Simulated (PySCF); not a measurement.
PySCF input (PW6B95/def2-TZVPD):

```python
from pyscf import gto, scf, dft

mol = gto.M(
    atom='''
    O     0.05728725    0.81312084   -0.03996413
    O     0.04221979   -0.70897730   -0.01520246
    H    -0.79605634   -0.83314830    0.44133267
    ''',
    basis='def2-tzvpd',
    charge=-1,
    spin=0,
    verbose=4,
)

mf = dft.RKS(mol, xc='pw6b95').density_fit(auxbasis='def2-universal-jkfit')
mf.grids.level = 3
mf.conv_tol = 1e-9
mf.max_cycle = 100
mf.max_memory = 1500
mf.kernel()
if not mf.converged:
    mf = mf.newton()
    mf.kernel(mf.make_rdm1())
mf.analyze()
```

Output:

```
PySCF version 2.14.0

[INPUT] verbose = 4
[INPUT] num. atoms = 3
[INPUT] num. electrons = 18
[INPUT] charge = -1
[INPUT] spin (= nelec alpha-beta = 2S) = 0
[INPUT] symmetry False subgroup None
[INPUT] Mole.unit = angstrom
[INPUT] Symbol           X                Y                Z      unit          X                Y                Z       unit  Magmom
[INPUT]  1 O      0.057287250000   0.813120840000  -0.039964130000 AA    0.108257212929   1.536575693776  -0.075521260507 Bohr   0.0
[INPUT]  2 O      0.042219790000  -0.708977300000  -0.015202460000 AA    0.079783840137  -1.339772925534  -0.028728485820 Bohr   0.0
[INPUT]  3 H     -0.796056340000  -0.833148300000   0.441332670000 AA   -1.504328462324  -1.574422108147   0.833997876123 Bohr   0.0

nuclear repulsion = 28.8542273315371
number of shells = 33
number of NR pGTOs = 121
number of NR cGTOs = 89
basis = def2-tzvpd
ecp = {}

******** <class 'pyscf.df.df_jk.DFRKS'> ********
method = DFRKS
initial guess = minao
damping factor = 0
level_shift factor = 0
DIIS = <class 'pyscf.scf.diis.CDIIS'>
diis_start_cycle = 1
diis_space = 8
diis_damp = 0
SCF conv_tol = 1e-09
SCF conv_tol_grad = None
SCF max_cycles = 100
direct_scf = False
XC library pyscf.dft.libxc version 7.1.2
    S. Lehtola, C. Steigemann, M. J. T. Oliveira, and M. A. L. Marques,  SoftwareX 7, 1–5 (2018)
XC functionals = pw6b95
    Y. Zhao and D. G. Truhlar,  J. Phys. Chem. A 109, 5656 (2005)
radial grids:
    Treutler-Ahlrichs [JCP 102, 346 (1995); DOI:10.1063/1.469408] (M4) radial grids

becke partition: Becke, JCP 88, 2547 (1988); DOI:10.1063/1.454033
pruning grids: <function nwchem_prune>
grids dens level: 3
symmetrized grids: False
atomic radii adjust function: <function treutler_atomic_radii_adjust>
small_rho_cutoff = 0
Set gradient conv threshold to 3.16228e-05
Initial guess from minao.
tot grids = 37976
******** <class 'pyscf.df.df.DF'> ********
auxbasis = def2-universal-jkfit
init E= -150.996080777517
  HOMO = -0.323045596410374  LUMO = -0.13380463812576  gap/eV = 5.14951
cycle= 1 E= -151.019166006189  delta_E= -0.0231  |g|= 0.792  |ddm|= 1.22
  HOMO = 0.21567906157988  LUMO = 0.232796853711461  gap/eV = 0.46580
cycle= 2 E= -148.173907624235  delta_E= 2.85  |g|= 2.81  |ddm|= 58.8
  HOMO = -0.00240989972820671  LUMO = 0.174256134223654  gap/eV = 4.80733
cycle= 3 E= -151.114882364522  delta_E= -2.94  |g|= 0.504  |ddm|= 58.7
  HOMO = 0.0150091136721538  LUMO = 0.169270067778166  gap/eV = 4.19765
cycle= 4 E= -151.152916604541  delta_E= -0.038  |g|= 0.274  |ddm|= 0.321
  HOMO = 0.0414545175734026  LUMO = 0.17476487693799  gap/eV = 3.62756
cycle= 5 E= -151.166553158726  delta_E= -0.0136  |g|= 0.048  |ddm|= 0.214
  HOMO = 0.038710834707553  LUMO = 0.174574713192049  gap/eV = 3.69704
cycle= 6 E= -151.166935238209  delta_E= -0.000382  |g|= 0.0108  |ddm|= 0.0493
  HOMO = 0.0362191589516498  LUMO = 0.17457929087182  gap/eV = 3.76497
cycle= 7 E= -151.166961432075  delta_E= -2.62e-05  |g|= 0.00137  |ddm|= 0.024
  HOMO = 0.035921158051041  LUMO = 0.174421794146651  gap/eV = 3.76879
cycle= 8 E= -151.166962044335  delta_E= -6.12e-07  |g|= 0.000316  |ddm|= 0.00644
  HOMO = 0.035913893250102  LUMO = 0.174415185974705  gap/eV = 3.76881
cycle= 9 E= -151.166962077806  delta_E= -3.35e-08  |g|= 4.07e-05  |ddm|= 0.00132
  HOMO = 0.0359157080595497  LUMO = 0.17441636502256  gap/eV = 3.76879
cycle= 10 E= -151.166962079199  delta_E= -1.39e-09  |g|= 8.55e-06  |ddm|= 0.000359
  HOMO = 0.0359171533602394  LUMO = 0.174416873087212  gap/eV = 3.76877
cycle= 11 E= -151.166962079238  delta_E= -3.91e-11  |g|= 2.01e-06  |ddm|= 3.98e-05
  HOMO = 0.0359170868208024  LUMO = 0.174416802833317  gap/eV = 3.76877
Extra cycle  E= -151.166962079239  delta_E= -6.82e-13  |g|= 2.08e-06  |ddm|= 4.11e-06
converged SCF energy = -151.166962079239
**** SCF Summaries ****
Total Energy =                        -151.166962079239170
Nuclear Repulsion Energy =              28.854227331537132
One-electron Energy =                 -270.745362841080237
Two-electron Energy =                   90.724173430303935
Two-electron Coulomb Energy =          108.558537195543948
DFT Exchange-Correlation Energy =      -17.834363765240013
HOMO-LUMO gap [eV] =                     3.768769236076901
**** MO energy ****
MO #1   energy= -19.0699523509162  occ= 2
MO #2   energy= -18.9963567947564  occ= 2
MO #3   energy= -0.802594017288598 occ= 2
MO #4   energy= -0.562141374987426 occ= 2
MO #5   energy= -0.235822347152038 occ= 2
MO #6   energy= -0.140315754446251 occ= 2
MO #7   energy= -0.116312993386104 occ= 2
MO #8   energy= 0.0129597884310602 occ= 2
MO #9   energy= 0.0359170868208024 occ= 2
MO #10  energy= 0.174416802833317  occ= 0
MO #11  energy= 0.201582374461033  occ= 0
MO #12  energy= 0.236880442275657  occ= 0
MO #13  energy= 0.246467414114618  occ= 0
MO #14  energy= 0.273400264708505  occ= 0
MO #15  energy= 0.284795761500648  occ= 0
MO #16  energy= 0.286462244044684  occ= 0
MO #17  energy= 0.31302569667678   occ= 0
MO #18  energy= 0.378314695875144  occ= 0
MO #19  energy= 0.387028622665419  occ= 0
MO #20  energy= 0.438450073663217  occ= 0
MO #21  energy= 0.461052673053534  occ= 0
MO #22  energy= 0.467787796969018  occ= 0
MO #23  energy= 0.623325259677586  occ= 0
MO #24  energy= 0.630971091506354  occ= 0
MO #25  energy= 0.646946552435065  occ= 0
MO #26  energy= 0.687016802493599  occ= 0
MO #27  energy= 0.69108307031352   occ= 0
MO #28  energy= 0.70234444038466   occ= 0
MO #29  energy= 0.722489895046638  occ= 0
MO #30  energy= 0.734724720663822  occ= 0
MO #31  energy= 0.745620187828412  occ= 0
MO #32  energy= 0.801474617046566  occ= 0
MO #33  energy= 0.876100821278037  occ= 0
MO #34  energy= 0.92110299102009   occ= 0
MO #35  energy= 0.937020234458909  occ= 0
MO #36  energy= 1.05088965707887   occ= 0
MO #37  energy= 1.08633289129905   occ= 0
MO #38  energy= 1.09803901791853   occ= 0
MO #39  energy= 1.14282994747135   occ= 0
MO #40  energy= 1.18560100988183   occ= 0
MO #41  energy= 1.43409322898736   occ= 0
MO #42  energy= 1.7561920382123    occ= 0
MO #43  energy= 1.77621707872544   occ= 0
MO #44  energy= 1.8298567676259    occ= 0
MO #45  energy= 1.98324443249257   occ= 0
MO #46  energy= 2.02442017179833   occ= 0
MO #47  energy= 2.04653600433669   occ= 0
MO #48  energy= 2.09186450223916   occ= 0
MO #49  energy= 2.1478448530299    occ= 0
MO #50  energy= 2.32660603281345   occ= 0
MO #51  energy= 2.39950662518221   occ= 0
MO #52  energy= 2.57242186212484   occ= 0
MO #53  energy= 2.63303684247548   occ= 0
MO #54  energy= 2.72736416872885   occ= 0
MO #55  energy= 2.94258931354427   occ= 0
MO #56  energy= 2.99435891036876   occ= 0
MO #57  energy= 3.02476287360501   occ= 0
MO #58  energy= 3.1171362749303    occ= 0
MO #59  energy= 3.20796654986031   occ= 0
MO #60  energy= 3.34016933338074   occ= 0
MO #61  energy= 3.43169228134929   occ= 0
MO #62  energy= 4.0905390074313    occ= 0
MO #63  energy= 4.27302141005465   occ= 0
MO #64  energy= 5.07574897876654   occ= 0
MO #65  energy= 5.14234008512473   occ= 0
MO #66  energy= 5.22979779725176   occ= 0
MO #67  energy= 5.25385983122282   occ= 0
MO #68  energy= 5.3755621130185    occ= 0
MO #69  energy= 5.4862990952744    occ= 0
MO #70  energy= 5.49189860946249   occ= 0
MO #71  energy= 5.6040100493912    occ= 0
MO #72  energy= 5.68400501845162   occ= 0
MO #73  energy= 5.6994890813944    occ= 0
MO #74  energy= 5.96036107791977   occ= 0
MO #75  energy= 6.0209309531734    occ= 0
MO #76  energy= 6.38331104698536   occ= 0
MO #77  energy= 6.53719980193052   occ= 0
MO #78  energy= 6.64814748802491   occ= 0
MO #79  energy= 6.67158586440855   occ= 0
MO #80  energy= 6.71333413770505   occ= 0
MO #81  energy= 6.71917684737493   occ= 0
MO #82  energy= 6.76392814927294   occ= 0
MO #83  energy= 6.99755564815511   occ= 0
MO #84  energy= 7.09620586278998   occ= 0
MO #85  energy= 7.15977425170705   occ= 0
MO #86  energy= 7.363193820397     occ= 0
MO #87  energy= 8.09551880052534   occ= 0
MO #88  energy= 43.6755735499683   occ= 0
MO #89  energy= 44.3041515697277   occ= 0
 ** Mulliken pop on meta-lowdin orthogonal AOs  **
 ** Mulliken pop  **
pop of  0 O 1s            1.99997
pop of  0 O 2s            1.92540
pop of  0 O 3s            0.00857
pop of  0 O 4s            0.00141
pop of  0 O 5s            0.00068
pop of  0 O 6s            0.00031
pop of  0 O 2px           1.95927
pop of  0 O 2py           0.85113
pop of  0 O 2pz           1.96093
pop of  0 O 3px           0.02571
pop of  0 O 3py           0.00132
pop of  0 O 3pz           0.02476
pop of  0 O 4px           0.00280
pop of  0 O 4py           0.00015
pop of  0 O 4pz           0.00286
pop of  0 O 5px           0.00003
pop of  0 O 5py           0.00052
pop of  0 O 5pz           0.00002
pop of  0 O 3dxy          0.00057
pop of  0 O 3dyz          0.00089
pop of  0 O 3dz^2         0.00056
pop of  0 O 3dxz          0.00004
pop of  0 O 3dx2-y2       0.00141
pop of  0 O 4dxy          0.00109
pop of  0 O 4dyz          0.00161
pop of  0 O 4dz^2         0.00007
pop of  0 O 4dxz          0.00005
pop of  0 O 4dx2-y2       0.00008
pop of  0 O 5dxy          0.00227
pop of  0 O 5dyz          0.00313
pop of  0 O 5dz^2         0.00004
pop of  0 O 5dxz          0.00005
pop of  0 O 5dx2-y2       0.00007
pop of  0 O 4f-3          0.00008
pop of  0 O 4f-2          0.00000
pop of  0 O 4f-1          0.00006
pop of  0 O 4f+0          0.00003
pop of  0 O 4f+1          0.00001
pop of  0 O 4f+2          0.00005
pop of  0 O 4f+3          0.00007
pop of  1 O 1s            1.99997
pop of  1 O 2s            1.73476
pop of  1 O 3s            0.00794
pop of  1 O 4s            0.00240
pop of  1 O 5s            0.00116
pop of  1 O 6s            0.00033
pop of  1 O 2px           1.60235
pop of  1 O 2py           1.26024
pop of  1 O 2pz           1.86355
pop of  1 O 3px           0.00380
pop of  1 O 3py           0.00194
pop of  1 O 3pz           0.00607
pop of  1 O 4px           0.00041
pop of  1 O 4py           0.00016
pop of  1 O 4pz           0.00025
pop of  1 O 5px           0.00043
pop of  1 O 5py           0.00022
pop of  1 O 5pz           0.00034
pop of  1 O 3dxy          0.00364
pop of  1 O 3dyz          0.00317
pop of  1 O 3dz^2         0.00180
pop of  1 O 3dxz          0.00399
pop of  1 O 3dx2-y2       0.00288
pop of  1 O 4dxy          0.00307
pop of  1 O 4dyz          0.00369
pop of  1 O 4dz^2         0.00037
pop of  1 O 4dxz          0.00049
pop of  1 O 4dx2-y2       0.00043
pop of  1 O 5dxy          0.00359
pop of  1 O 5dyz          0.00466
pop of  1 O 5dz^2         0.00016
pop of  1 O 5dxz          0.00015
pop of  1 O 5dx2-y2       0.00044
pop of  1 O 4f-3          0.00009
pop of  1 O 4f-2          0.00004
pop of  1 O 4f-1          0.00006
pop of  1 O 4f+0          0.00016
pop of  1 O 4f+1          0.00011
pop of  1 O 4f+2          0.00025
pop of  1 O 4f+3          0.00009
pop of  2 H 1s            0.67245
pop of  2 H 2s            0.01074
pop of  2 H 3s            0.00580
pop of  2 H 2px           0.00246
pop of  2 H 2py           0.00261
pop of  2 H 2pz           0.00501
pop of  2 H 3px           0.00105
pop of  2 H 3py           0.00133
pop of  2 H 3pz           0.00081
 ** Mulliken atomic charges  **
charge of    0O =     -0.77808
charge of    1O =     -0.51967
charge of    2H =      0.29775

WARN: System has nonzero charge -1; the dipole moment is origin-dependent.
Location of origin: [0. 0. 0.]

Dipole moment(X, Y, Z, Debye): -1.37621, -2.27367,  0.77205
```
